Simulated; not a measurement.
# Volume per atom of some elemental solids other than molecular ones

Method: HSE06 (PAW). References are measured values corrected to a static lattice or taken at low temperature (these still hold zero-point motion).

Values in Å³/atom.

| solid | reference | HSE06 | error (%) |
|---|---|---|---|
| hcp Ti | 17.50† | 17.20 | -1.7 |
| hcp Cd | 21.01† | 22.60 | +7.6 |
| body-centred tetragonal In | 25.70† | 26.77 | +4.2 |
| hcp Zn | 14.86† | 15.52 | +4.4 |
| hcp Sc | 24.77† | 25.29 | +2.1 |
| hcp Os | 13.85† | 13.80 | -0.4 |
| hcp Re | 14.62† | 14.54 | -0.5 |
| hcp Zr | 23.18† | 23.51 | +1.4 |
| hcp Hf | 22.30† | 22.76 | +2.1 |
| hcp Mg | 22.65† | 22.90 | +1.1 |

Over these 10 solids the mean error is +2.0 %, the mean absolute error 2.5 % (median 1.9 %), and the worst case hcp Cd at +7.6 %; the value is above the reference in 7 of 10 cases.

All these references are brought to a static lattice.

Spin–orbit coupling is left out, also for the solids with elements from indium on (body-centred tetragonal In, hcp Os, hcp Re, hcp Hf); its size isn't shown.

† marks references with one source in our tables, § those from which another value on file, of any temperature, differs by over 15 %.

Differences are worked out from the printed values.

Caveats: exact exchange on metals is sensitive to the k mesh and can open a false gap (hcp Ti, hcp Cd, body-centred tetragonal In, hcp Zn, hcp Sc, hcp Os and 4 more). The program's density-functional and Hartree–Fock values are scalar-relativistic unless marked +SOC, with PAW data made under PBE.

The program's runs of these crystals have no spin polarisation. A magnetic state wasn't tried for hcp Ti, hcp Sc with meta-GGA or hybrid levels, which favour moments.

Not in this set, of the elemental solids other than molecular ones with a reference value in our tables and a result at some level: 4 for no value at HSE06 (not run, a failed fit, an unstable or unbound cell, or a value held back for tests); 1 for a published cell of unstated conditions (α-phase B); 2 for a cell known from the COD alone (C (R-3m, No. 166, 4 atoms in the cell; start COD 1000065), C (R-3m, No. 166, 8 atoms in the cell; start COD 1541795)); 1 for a reference at room or unstated temperature (hcp Lu). These can be a level's worst cases. Layered and molecular crystals are counted apart. The metals Ce to Yb are counted apart.

References as tabulated in Lejaeghere et al. (2013), arXiv:1204.2733.

The program is a code for electronic structure.
